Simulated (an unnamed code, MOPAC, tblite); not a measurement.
**Ladder of methods for the band gap of zinc-blende CuI**

Reference value: 3.12 eV (measured, temperature not stated, not corrected to a static lattice, our sources range from 2.95 to 3.12; as tabulated in Abedi et al. (2022), arXiv:2211.14644).

```json
[
 {"level (code)": "GFN1-xTB (tblite)", "value (eV)": "2.61", "cell (Å³/atom)": "29.75", "difference (eV)": "-0.51"},
 {"level (code)": "GFN2-xTB (tblite)", "value (eV)": "5.21", "cell (Å³/atom)": "27.68", "difference (eV)": "+2.09"},
 {"level (code)": "IPEA1-xTB (tblite)", "value (eV)": "2.34", "cell (Å³/atom)": "30.69", "difference (eV)": "-0.78"},
 {"level (code)": "PM7 semi-empirical Hartree-Fock (MOPAC)", "value (eV)": "12.61", "cell (Å³/atom)": "30.85", "difference (eV)": "+9.49"},
 {"level (code)": "LDA+SOC (unnamed code)", "value (eV)": "0.79 (direct)", "cell (Å³/atom)": "27.60", "difference (eV)": "-2.33"},
 {"level (code)": "PBE+SOC (unnamed code)", "value (eV)": "0.99 (direct)", "cell (Å³/atom)": "27.60", "difference (eV)": "-2.13"},
 {"level (code)": "PBEsol+SOC (unnamed code)", "value (eV)": "0.87 (direct)", "cell (Å³/atom)": "27.60", "difference (eV)": "-2.25"},
 {"level (code)": "r²SCAN+SOC (unnamed code)", "value (eV)": "1.49 (direct)", "cell (Å³/atom)": "27.60", "difference (eV)": "-1.63"},
 {"level (code)": "HSE06+SOC (unnamed code)", "value (eV)": "2.42 (direct)", "cell (Å³/atom)": "27.60", "difference (eV)": "-0.70"}
]
```

Leaving aside GFN1-xTB (doubt noted below), GFN2-xTB (doubt noted below), IPEA1-xTB (doubt noted below), PM7 semi-empirical Hartree-Fock (MOPAC) (doubt noted below): Of the ranked levels HSE06+SOC (-0.70 eV) comes nearest. Among them LDA+SOC (-2.33 eV) misses by most. Of the ranked levels only HSE06+SOC lands within 1 eV. All 5 levels lie below the reference.

Density-functional gaps are differences of (generalised) Kohn–Sham levels of a static lattice; semilocal ones lie below quasiparticle gaps as a rule. Measured gaps hold zero-point and thermal shifts unless a correction is named. Spin–orbit coupling is included only where a level's name says +SOC; with heavier elements it mostly lowers gaps and can invert bands.  GFN1-xTB, GFN2-xTB, IPEA1-xTB, PM7 semi-empirical Hartree-Fock (MOPAC): the gap is read on the k mesh or supercell of the run alone and can be too large. GFN1-xTB, GFN2-xTB, PM7 semi-empirical Hartree-Fock (MOPAC): the method was fitted mainly to molecules. IPEA1-xTB: this parameter set was refitted to ionisation energies, not structures. PM7 semi-empirical Hartree-Fock (MOPAC): gaps of these semi-empirical methods are Hartree–Fock-like level differences, and their formation enthalpies are fitted 298 K values. Values are at the measured cell; GFN1-xTB at the level's own equilibrium cell; GFN2-xTB at the unrelaxed starting cell (a = 6.05 Å); IPEA1-xTB at the level's own equilibrium cell; PM7 semi-empirical Hartree-Fock (MOPAC) at the level's own relaxed cell. Cutoffs and k meshes differ between the levels. The unnamed code's density-functional and Hartree–Fock values are scalar-relativistic unless marked +SOC, with PAW data made under PBE.

Differences are worked out from the printed values.

The unnamed code is a quantum-chemistry and plane-wave program.
